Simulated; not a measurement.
**AlBH₂ (triplet): from Hartree-Fock to the top rungs, cc-pVDZ**

How much of the correlation energy of AlBH₂ (triplet) does each wave-function method recover here?

The runs use an electronic-structure code, Gaussian basis; cc-pVDZ, core rule «outside noble gas», up to 6 orbitals frozen.

To be run: UHF; CCSD(T) on ROHF; CCSD(T) on UHF; BCCD(T) on ROHF; CISD as a restricted active space (open shells left free, so some higher excitations enter); CCSDT(Q) on ROHF; CCSDT(Q) on UHF; CCSDTQ on ROHF; CCSDTQ on UHF; CASSCF and MRCISD+Q, 8 electrons in 10 orbitals; CASSCF and NEVPT2, 8 electrons in 10 orbitals.

8 further runs of the same task are left out: 4 for a known fault of the program, 4 set aside as unsound or not needed. Runs told in other sessions of the task aren't counted.

### Step 1. The geometry

The geometry is a PBE0/def2-TZVP stationary point (not a proven minimum) of the parent state, kept for this charge and spin.

4 atoms, charge 0, spin multiplicity 3.

Atoms are counted from 1 here; the program's logs count them from 0.

Bond lengths: B1–Al2 2.320 Å, Al2–H3 1.598 Å, Al2–H4 1.598 Å. Angles: B1–Al2–H3 121.2°, B1–Al2–H4 121.2°, H3–Al2–H4 117.7°.

In the tables R marks a restricted open-shell determinant and U an unrestricted one; 'valence' is the active space of 8 electrons in 10 orbitals; energies count from the table's Hartree-Fock row.

### Step 2. UHF

in.yaml reads:

```yaml
crystal:
  periodic: [false, false, false]
  atoms:
    - {symbol: B, position_ang: [0.000000, 0.000000, 1.731547]}
    - {symbol: Al, position_ang: [0.000000, 0.000000, -0.588094]}
    - {symbol: H, position_ang: [0.000000, -1.367107, -1.414802]}
    - {symbol: H, position_ang: [0.000000, 1.367107, -1.414802]}
basis:
  gaussian: {orbitals: cc-pVDZ}
magnetization: {spin_polarized: true, initial_magnetization: 2}
hamiltonian: {xc: hf}
output: {orbitals: {seedname: orbitals}}
```

Started as:

```bash
> dft run in.yaml --threads 1 --pin off --events-out ev --progress --plain --max-ram 4096MiB --backend cpu
```

The program printed:

```text
Functional definition: HF
  name "HF"
  cite "Fock, Z. Phys. 61, 126 (1930) doi:10.1007/BF01340294"
  parent pbe
  exchange = exact_x
  correlation = 0
399 factors; integrals over basis functions are off by at most 1.0e-3 eV
mean field evaluation 1: about -7280.1969 eV, gradient 8.6e0 eV
mean field evaluation 2: about -7280.2256 eV, gradient 8.7e0 eV
mean field evaluation 4: about -7281.9401 eV, gradient 2.0e0 eV
mean field evaluation 8: about -7282.1908 eV, gradient 1.8e-1 eV
mean field evaluation 16: about -7282.1924 eV, gradient 2.3e-5 eV
mean field evaluation 32: about -7281.9007 eV, gradient 2.4e-1 eV
mean field evaluation 64: about -7281.9255 eV, gradient 4.3e-1 eV
mean field -7282.19235790 eV, -267.6156331054 hartree, gradient 1.1e-5 eV, S^2 2.007780; 3 other end points of the search recorded, 0 dependent functions left out
reference -7282.19235790 eV, -267.6156331054 hartree; 11, 9 occupied and 31, 33 virtual orbitals, 399 factors
Total energy: -7282.19235790 eV, -267.6156331054 hartree
```

Run time: 0.61 s. Hardware: 1 thread of AMD EPYC 7R13, shared host.

From the report: ⟨S²⟩ of the determinant 2.008 (pure triplet: 2.00).

### Step 3. CCSD(T) on ROHF

Edit in.yaml of step 2 so:

```diff
@@ -9,4 +9,3 @@
   gaussian: {orbitals: cc-pVDZ}
-magnetization: {spin_polarized: true, initial_magnetization: 2}
-hamiltonian: {xc: hf}
-output: {orbitals: {seedname: orbitals}}
+magnetization: {spin_polarized: false, initial_magnetization: 2}
+correlation: {method: ccsd_t, electrons: outside_noble_gas}
```

Same command.

The program printed:

```text
Functional definition: HF
  name "HF"
  cite "Fock, Z. Phys. 61, 126 (1930) doi:10.1007/BF01340294"
  parent pbe
  exchange = exact_x
  correlation = 0
399 factors; integrals over basis functions are off by at most 1.0e-3 eV
mean field evaluation 1: about -7280.0870 eV, gradient 9.5e0 eV
mean field evaluation 2: about -7280.1126 eV, gradient 9.6e0 eV
mean field evaluation 4: about -7281.8661 eV, gradient 2.3e0 eV
mean field evaluation 8: about -7282.1001 eV, gradient 6.8e-1 eV
mean field evaluation 16: about -7282.1247 eV, gradient 2.8e-6 eV
mean field evaluation 32: about -7281.8387 eV, gradient 1.4e-4 eV
mean field evaluation 64: about -7280.3613 eV, gradient 8.8e0 eV
mean field evaluation 96: about -7281.8387 eV, gradient 2.2e-3 eV
mean field evaluation 128: about -7278.4105 eV, gradient 6.1e-3 eV
mean field evaluation 160: about -7276.7800 eV, gradient 3.2e-3 eV
mean field evaluation 192: about -7278.4105 eV, gradient 4.3e-2 eV
mean field evaluation 224: about -7277.7918 eV, gradient 8.3e-1 eV
mean field evaluation 256: about -7281.6721 eV, gradient 5.9e0 eV
mean field evaluation 288: about -7280.0894 eV, gradient 4.0e-2 eV
mean field evaluation 320: about -7276.7800 eV, gradient 2.5e-3 eV
mean field -7282.12469262 eV, -267.6131464523 hartree, gradient 2.8e-6 eV, S^2 2.000000; 8 other end points of the search recorded, 0 dependent functions left out
mean field evaluation 352: about -7281.9029 eV, gradient 5.7e-2 eV
determinant -7282.12469262 eV, -267.6131464523 hartree, with singles and doubles -7285.94299760 eV, -267.7534665724 hartree
determinant -7281.83869650 eV, -267.6026362888 hartree, with singles and doubles -7285.55249925 eV, -267.7391160227 hartree
determinant -7280.08944780 eV, -267.5383525847 hartree, with singles and doubles -7284.24865980 eV, -267.6912008064 hartree
determinant -7282.12469262 eV, -267.6131464523 hartree, with singles and doubles -7285.94307823 eV, -267.7534695355 hartree
determinant -7281.83869650 eV, -267.6026362888 hartree, with singles and doubles -7285.55272498 eV, -267.7391243180 hartree
mean field evaluation 384: about -7282.1247 eV, gradient 3.1e-6 eV
6 core orbitals not correlated: weight in the atoms' cores, before any rotation towards them, 1.000 or more for the frozen orbitals, at most 0.000 for the correlated occupied ones
reference -7282.12469262 eV, -267.6131464523 hartree; 5, 3 occupied and 31, 33 virtual orbitals, 399 factors
second order -2.78466628 eV of doubles, -0.04236207 eV of singles
cycle   1  -3.81838170 eV  change    3.9e-6 eV  update   4.1e-6
perturbative correction -0.10011928 eV, -0.0036793155 hartree
Total energy: -7286.04319359 eV, -267.7571487071 hartree
```

Run time: 2.4 s. Hardware: 1 thread of AMD EPYC 7R13, shared host.

From the report: correlation -3.9185 eV; T1 0.037; largest double amplitude 0.07.

### Step 4. CCSD(T) on UHF

Edit in.yaml of step 3 so:

```diff
@@ -9,3 +9,3 @@
   gaussian: {orbitals: cc-pVDZ}
-magnetization: {spin_polarized: false, initial_magnetization: 2}
+magnetization: {spin_polarized: true, initial_magnetization: 2}
 correlation: {method: ccsd_t, electrons: outside_noble_gas}
```

Same command.

The program printed:

```text
Functional definition: HF
  name "HF"
  cite "Fock, Z. Phys. 61, 126 (1930) doi:10.1007/BF01340294"
  parent pbe
  exchange = exact_x
  correlation = 0
399 factors; integrals over basis functions are off by at most 1.0e-3 eV
mean field evaluation 1: about -7280.1969 eV, gradient 8.6e0 eV
mean field evaluation 2: about -7280.2256 eV, gradient 8.7e0 eV
mean field evaluation 4: about -7281.9401 eV, gradient 2.0e0 eV
mean field evaluation 8: about -7282.1908 eV, gradient 1.8e-1 eV
mean field evaluation 16: about -7280.1966 eV, gradient 8.6e0 eV
mean field evaluation 32: about -7281.9030 eV, gradient 2.0e-5 eV
mean field evaluation 64: about -7281.9030 eV, gradient 1.6e-3 eV
mean field evaluation 96: about -7280.5311 eV, gradient 4.5e-2 eV
mean field evaluation 128: about -7281.9025 eV, gradient 1.2e-1 eV
mean field evaluation 160: about -7280.3195 eV, gradient 1.1e0 eV
mean field evaluation 192: about -7281.8547 eV, gradient 3.1e-1 eV
mean field evaluation 224: about -7280.3422 eV, gradient 1.3e0 eV
mean field evaluation 256: about -7278.1693 eV, gradient 2.1e-2 eV
mean field -7282.19235790 eV, -267.6156331054 hartree, gradient 4.2e-6 eV, S^2 2.007780; 8 other end points of the search recorded, 0 dependent functions left out
determinant -7282.19235790 eV, -267.6156331054 hartree, with singles and doubles -7285.94650106 eV, -267.7535953220 hartree
determinant -7281.90298562 eV, -267.6049988705 hartree, with singles and doubles -7285.55564779 eV, -267.7392317294 hartree
determinant -7280.53115534 eV, -267.5545850376 hartree, with singles and doubles -7284.21216572 eV, -267.6898596739 hartree
determinant -7282.19235790 eV, -267.6156331054 hartree, with singles and doubles -7285.94666359 eV, -267.7536012949 hartree
determinant -7281.90298562 eV, -267.6049988705 hartree, with singles and doubles -7285.55594121 eV, -267.7392425121 hartree
6 core orbitals not correlated: weight in the atoms' cores, before any rotation towards them, 1.000 or more for the frozen orbitals, at most 0.000 for the correlated occupied ones
reference -7282.19235790 eV, -267.6156331054 hartree; 5, 3 occupied and 31, 33 virtual orbitals, 399 factors
second order -2.76717146 eV of doubles, -0.00000000 eV of singles
cycle   1  -3.75430281 eV  change    2.9e-6 eV  update   4.2e-6
perturbative correction -0.09724636 eV, -0.0035737378 hartree
Total energy: -7286.04390706 eV, -267.7571749266 hartree
```

Wall time 2.5 s (1 thread of AMD EPYC 7R13, shared host).

From the report: ⟨S²⟩ of the determinant 2.008 (pure triplet: 2.00); correlation -3.8515 eV; T1 0.031; largest double amplitude 0.07.

### Step 5. BCCD(T) on ROHF

Edit in.yaml of step 4 so:

```diff
@@ -9,3 +9,3 @@
   gaussian: {orbitals: cc-pVDZ}
-magnetization: {spin_polarized: true, initial_magnetization: 2}
-correlation: {method: ccsd_t, electrons: outside_noble_gas}
+magnetization: {spin_polarized: false, initial_magnetization: 2}
+correlation: {method: bccd_t, electrons: outside_noble_gas}
```

The command is unchanged.

The program printed:

```text
Functional definition: HF
  name "HF"
  cite "Fock, Z. Phys. 61, 126 (1930) doi:10.1007/BF01340294"
  parent pbe
  exchange = exact_x
  correlation = 0
399 factors; integrals over basis functions are off by at most 1.0e-3 eV
mean field evaluation 1: about -7280.0870 eV, gradient 9.5e0 eV
mean field evaluation 2: about -7280.1126 eV, gradient 9.6e0 eV
mean field evaluation 4: about -7281.8661 eV, gradient 2.3e0 eV
mean field evaluation 8: about -7282.1001 eV, gradient 6.8e-1 eV
mean field evaluation 16: about -7282.1247 eV, gradient 2.8e-6 eV
mean field evaluation 32: about -7281.8387 eV, gradient 1.4e-4 eV
mean field evaluation 64: about -7280.3613 eV, gradient 8.8e0 eV
mean field evaluation 96: about -7281.8387 eV, gradient 2.2e-3 eV
mean field evaluation 128: about -7278.4105 eV, gradient 6.1e-3 eV
mean field evaluation 160: about -7276.7800 eV, gradient 3.2e-3 eV
mean field evaluation 192: about -7278.4105 eV, gradient 4.3e-2 eV
mean field evaluation 224: about -7277.7918 eV, gradient 8.3e-1 eV
mean field evaluation 256: about -7281.6721 eV, gradient 5.9e0 eV
mean field evaluation 288: about -7280.0894 eV, gradient 4.0e-2 eV
mean field evaluation 320: about -7276.7800 eV, gradient 2.5e-3 eV
mean field -7282.12469262 eV, -267.6131464523 hartree, gradient 2.8e-6 eV, S^2 2.000000; 8 other end points of the search recorded, 0 dependent functions left out
mean field evaluation 352: about -7281.9029 eV, gradient 5.7e-2 eV
determinant -7282.12469262 eV, -267.6131464523 hartree, with singles and doubles -7285.94299760 eV, -267.7534665724 hartree
determinant -7281.83869650 eV, -267.6026362888 hartree, with singles and doubles -7285.55249925 eV, -267.7391160227 hartree
determinant -7280.08944780 eV, -267.5383525847 hartree, with singles and doubles -7284.24865980 eV, -267.6912008064 hartree
determinant -7282.12469262 eV, -267.6131464523 hartree, with singles and doubles -7285.94307823 eV, -267.7534695355 hartree
determinant -7281.83869650 eV, -267.6026362888 hartree, with singles and doubles -7285.55272498 eV, -267.7391243180 hartree
mean field evaluation 384: about -7282.1247 eV, gradient 3.1e-6 eV
6 core orbitals not correlated: weight in the atoms' cores, before any rotation towards them, 1.000 or more for the frozen orbitals, at most 0.000 for the correlated occupied ones
reference -7282.12469262 eV, -267.6131464523 hartree; 5, 3 occupied and 31, 33 virtual orbitals, 399 factors
second order -2.78466628 eV of doubles, -0.04236207 eV of singles
cycle   1  -3.82572934 eV  change   -7.3e-3 eV  update   8.2e-3
cycle   2  -3.82008900 eV  change    5.6e-3 eV  update   3.7e-3
cycle   3  -3.81915660 eV  change    9.3e-4 eV  update   2.2e-3
cycle   4  -3.82062287 eV  change   -1.5e-3 eV  update   1.0e-3
cycle   5  -3.82120072 eV  change   -5.8e-4 eV  update   4.2e-4
cycle   6  -3.82130161 eV  change   -1.0e-4 eV  update   1.8e-4
cycle   7  -3.82132229 eV  change   -2.1e-5 eV  update   7.3e-5
cycle   8  -3.82132316 eV  change   -8.7e-7 eV  update   2.8e-5
cycle   9  -3.82131736 eV  change    5.8e-6 eV  update   1.1e-5
cycle  10  -3.82131299 eV  change    4.4e-6 eV  update   4.9e-6
perturbative correction -0.10110683 eV, -0.0037156074 hartree
Total energy: -7286.04711244 eV, -267.7572927221 hartree
```

Wall time 2.7 s (1 thread of AMD EPYC 7R13, shared host).

From the report: correlation -3.9224 eV; largest double amplitude 0.07.

### Step 6. CISD as a restricted active space (open shells left free, so some higher excitations enter)

Edit in.yaml of step 5 so:

```diff
@@ -10,2 +10,2 @@
 magnetization: {spin_polarized: false, initial_magnetization: 2}
-correlation: {method: bccd_t, electrons: outside_noble_gas}
+correlation: {active_space: {ras: {orbitals: [3, 2, 31], electrons: 8, max_holes: 2, max_particles: 2}, fixed_orbitals: true}}
```

Same command.

The program printed:

```text
Functional definition: HF
  name "HF"
  cite "Fock, Z. Phys. 61, 126 (1930) doi:10.1007/BF01340294"
  parent pbe
  exchange = exact_x
  correlation = 0
399 factors; integrals over basis functions are off by at most 1.0e-3 eV
mean field evaluation 1: about -7280.0870 eV, gradient 9.5e0 eV
mean field evaluation 2: about -7280.1126 eV, gradient 9.6e0 eV
mean field evaluation 4: about -7281.8661 eV, gradient 2.3e0 eV
mean field evaluation 8: about -7282.1001 eV, gradient 6.8e-1 eV
mean field evaluation 16: about -7282.1247 eV, gradient 2.8e-6 eV
mean field evaluation 32: about -7281.9809 eV, gradient 5.9e-1 eV
mean field evaluation 64: about -7281.8387 eV, gradient 1.1e-4 eV
mean field -7282.12469262 eV, -267.6131464523 hartree, gradient 2.8e-6 eV, S^2 2.000000; 7 other end points of the search recorded, 0 dependent functions left out
reference -7282.12469262 eV, -267.6131464523 hartree; 11, 9 occupied and 31, 33 virtual orbitals, 399 factors
state -7285.71917255 eV, -267.7452411533 hartree
Total energy: -7285.71917255 eV, -267.7452411533 hartree
```

Wall time 1.2 s (1 thread of AMD EPYC 7R13, shared host).

From the report: 20,772 determinants.

### Step 7. CCSDT(Q) on ROHF

Edit in.yaml of step 6 so:

```diff
@@ -10,2 +10,2 @@
 magnetization: {spin_polarized: false, initial_magnetization: 2}
-correlation: {active_space: {ras: {orbitals: [3, 2, 31], electrons: 8, max_holes: 2, max_particles: 2}, fixed_orbitals: true}}
+correlation: {method: ccsdt_q, electrons: outside_noble_gas}
```

The command is unchanged.

The program printed:

```text
Functional definition: HF
  name "HF"
  cite "Fock, Z. Phys. 61, 126 (1930) doi:10.1007/BF01340294"
  parent pbe
  exchange = exact_x
  correlation = 0
777 factors; integrals over basis functions are off by at most 2.3e-7 eV
mean field evaluation 1: about -7280.0903 eV, gradient 9.5e0 eV
mean field evaluation 2: about -7280.1133 eV, gradient 9.6e0 eV
mean field evaluation 4: about -7281.8668 eV, gradient 2.3e0 eV
mean field evaluation 8: about -7282.1000 eV, gradient 6.8e-1 eV
mean field evaluation 16: about -7282.1247 eV, gradient 2.8e-6 eV
mean field evaluation 32: about -7281.8387 eV, gradient 5.6e-5 eV
mean field evaluation 64: about -7280.3621 eV, gradient 8.8e0 eV
mean field evaluation 96: about -7281.8387 eV, gradient 2.2e-3 eV
mean field evaluation 128: about -7278.4106 eV, gradient 1.5e-2 eV
mean field evaluation 160: about -7276.7801 eV, gradient 4.7e-3 eV
mean field evaluation 192: about -7278.4108 eV, gradient 1.5e-1 eV
mean field evaluation 224: about -7277.7919 eV, gradient 8.2e-1 eV
mean field evaluation 256: about -7281.6725 eV, gradient 5.9e0 eV
mean field evaluation 288: about -7280.0895 eV, gradient 8.0e-3 eV
mean field evaluation 320: about -7276.7801 eV, gradient 8.5e-5 eV
mean field -7282.12473306 eV, -267.6131479384 hartree, gradient 2.8e-6 eV, S^2 2.000000; 8 other end points of the search recorded, 0 dependent functions left out
mean field evaluation 352: about -7281.9030 eV, gradient 7.1e-4 eV
determinant -7282.12473306 eV, -267.6131479384 hartree, with singles and doubles -7285.94303714 eV, -267.7534680253 hartree
determinant -7281.83873590 eV, -267.6026377367 hartree, with singles and doubles -7285.55253941 eV, -267.7391174985 hartree
determinant -7280.08948559 eV, -267.5383539736 hartree, with singles and doubles -7284.24869815 eV, -267.6912022159 hartree
determinant -7282.12473306 eV, -267.6131479384 hartree, with singles and doubles -7285.94311802 eV, -267.7534709975 hartree
determinant -7281.83873590 eV, -267.6026377367 hartree, with singles and doubles -7285.55276509 eV, -267.7391257922 hartree
6 core orbitals not correlated: weight in the atoms' cores, before any rotation towards them, 1.000 or more for the frozen orbitals, at most 0.000 for the correlated occupied ones
reference -7282.12473306 eV, -267.6131479384 hartree; 5, 3 occupied and 31, 33 virtual orbitals, 777 factors
second order -2.78470339 eV of doubles, -0.04236233 eV of singles
cycle   1  -3.47471073 eV  change   -6.5e-1 eV  update   7.8e-2
cycle   2  -3.85326696 eV  change   -3.8e-1 eV  update   4.1e-2
cycle   3  -3.91563355 eV  change   -6.2e-2 eV  update   2.3e-2
cycle   4  -3.95740506 eV  change   -4.2e-2 eV  update   1.5e-2
cycle   5  -3.95779716 eV  change   -3.9e-4 eV  update   6.1e-3
cycle   6  -3.95589585 eV  change    1.9e-3 eV  update   3.3e-3
cycle   7  -3.95713006 eV  change   -1.2e-3 eV  update   1.3e-3
cycle   8  -3.95829470 eV  change   -1.2e-3 eV  update   6.6e-4
cycle   9  -3.95810534 eV  change    1.9e-4 eV  update   3.1e-4
cycle  10  -3.95791097 eV  change    1.9e-4 eV  update   1.4e-4
cycle  11  -3.95789673 eV  change    1.4e-5 eV  update   7.2e-5
cycle  12  -3.95792441 eV  change   -2.8e-5 eV  update   3.8e-5
cycle  13  -3.95796046 eV  change   -3.6e-5 eV  update   1.7e-5
cycle  14  -3.95797199 eV  change   -1.2e-5 eV  update   7.3e-6
cycle  15  -3.95796847 eV  change    3.5e-6 eV  update   3.6e-6
cycle  16  -3.95796537 eV  change    3.1e-6 eV  update   2.0e-6
cycle  17  -3.95796398 eV  change    1.4e-6 eV  update   1.1e-6
cycle  18  -3.95796424 eV  change   -2.5e-7 eV  update   5.7e-7
cycle  19  -3.95796494 eV  change   -7.0e-7 eV  update   3.3e-7
cycle  20  -3.95796527 eV  change   -3.3e-7 eV  update   1.8e-7
perturbative correction -0.00492398 eV, -0.0001809528 hartree
Total energy: -7286.08762231 eV, -267.7587814322 hartree
```

Wall time 12 s (1 thread of AMD EPYC 7R13, shared host).

From the report: correlation -3.9629 eV; T1 0.042; largest double amplitude 0.08.

### Step 8. CCSDT(Q) on UHF

Edit in.yaml of step 7 so:

```diff
@@ -9,3 +9,3 @@
   gaussian: {orbitals: cc-pVDZ}
-magnetization: {spin_polarized: false, initial_magnetization: 2}
+magnetization: {spin_polarized: true, initial_magnetization: 2}
 correlation: {method: ccsdt_q, electrons: outside_noble_gas}
```

Launched as before.

The program printed:

```text
Functional definition: HF
  name "HF"
  cite "Fock, Z. Phys. 61, 126 (1930) doi:10.1007/BF01340294"
  parent pbe
  exchange = exact_x
  correlation = 0
777 factors; integrals over basis functions are off by at most 2.3e-7 eV
mean field evaluation 1: about -7280.2006 eV, gradient 8.6e0 eV
mean field evaluation 2: about -7280.2264 eV, gradient 8.6e0 eV
mean field evaluation 4: about -7281.9408 eV, gradient 2.0e0 eV
mean field evaluation 8: about -7282.1909 eV, gradient 1.8e-1 eV
mean field evaluation 16: about -7280.2003 eV, gradient 8.6e0 eV
mean field evaluation 32: about -7281.9030 eV, gradient 1.9e-5 eV
mean field evaluation 64: about -7281.9030 eV, gradient 1.6e-3 eV
mean field evaluation 96: about -7280.5311 eV, gradient 4.5e-2 eV
mean field evaluation 128: about -7281.9026 eV, gradient 1.1e-1 eV
mean field evaluation 160: about -7280.3189 eV, gradient 1.1e0 eV
mean field evaluation 192: about -7281.8579 eV, gradient 2.8e-1 eV
mean field evaluation 224: about -7280.3429 eV, gradient 1.3e0 eV
mean field evaluation 256: about -7278.1694 eV, gradient 2.0e-2 eV
mean field -7282.19239897 eV, -267.6156346148 hartree, gradient 4.0e-6 eV, S^2 2.007780; 8 other end points of the search recorded, 0 dependent functions left out
determinant -7282.19239897 eV, -267.6156346148 hartree, with singles and doubles -7285.94654063 eV, -267.7535967762 hartree
determinant -7281.90302543 eV, -267.6050003335 hartree, with singles and doubles -7285.55568808 eV, -267.7392332098 hartree
determinant -7280.53119531 eV, -267.5545865063 hartree, with singles and doubles -7284.21220279 eV, -267.6898610363 hartree
determinant -7282.19239897 eV, -267.6156346148 hartree, with singles and doubles -7285.94670316 eV, -267.7536027490 hartree
determinant -7281.90302543 eV, -267.6050003335 hartree, with singles and doubles -7285.55598183 eV, -267.7392440051 hartree
6 core orbitals not correlated: weight in the atoms' cores, before any rotation towards them, 1.000 or more for the frozen orbitals, at most 0.000 for the correlated occupied ones
reference -7282.19239897 eV, -267.6156346148 hartree; 5, 3 occupied and 31, 33 virtual orbitals, 777 factors
second order -2.76720791 eV of doubles, -0.00000000 eV of singles
cycle   1  -3.41424708 eV  change   -6.5e-1 eV  update   7.7e-2
cycle   2  -3.79137397 eV  change   -3.8e-1 eV  update   4.0e-2
cycle   3  -3.84891272 eV  change   -5.8e-2 eV  update   2.2e-2
cycle   4  -3.88821358 eV  change   -3.9e-2 eV  update   1.4e-2
cycle   5  -3.89005011 eV  change   -1.8e-3 eV  update   6.2e-3
cycle   6  -3.88893803 eV  change    1.1e-3 eV  update   3.3e-3
cycle   7  -3.89014341 eV  change   -1.2e-3 eV  update   1.2e-3
cycle   8  -3.89115575 eV  change   -1.0e-3 eV  update   6.2e-4
cycle   9  -3.89095235 eV  change    2.0e-4 eV  update   3.0e-4
cycle  10  -3.89072135 eV  change    2.3e-4 eV  update   1.4e-4
cycle  11  -3.89069930 eV  change    2.2e-5 eV  update   7.2e-5
cycle  12  -3.89072968 eV  change   -3.0e-5 eV  update   3.7e-5
cycle  13  -3.89076855 eV  change   -3.9e-5 eV  update   1.6e-5
cycle  14  -3.89078178 eV  change   -1.3e-5 eV  update   7.0e-6
cycle  15  -3.89077913 eV  change    2.6e-6 eV  update   3.4e-6
cycle  16  -3.89077635 eV  change    2.8e-6 eV  update   1.9e-6
cycle  17  -3.89077501 eV  change    1.3e-6 eV  update   1.0e-6
cycle  18  -3.89077523 eV  change   -2.2e-7 eV  update   5.3e-7
cycle  19  -3.89077589 eV  change   -6.7e-7 eV  update   3.0e-7
perturbative correction -0.00489128 eV, -0.0001797513 hartree
Total energy: -7286.08806614 eV, -267.7587977429 hartree
```

Wall time 10 s (1 thread of AMD EPYC 7R13, shared host).

From the report: ⟨S²⟩ of the determinant 2.008 (pure triplet: 2.00); correlation -3.8957 eV; T1 0.036; largest double amplitude 0.08.

(Continued in part 2 of 2.)
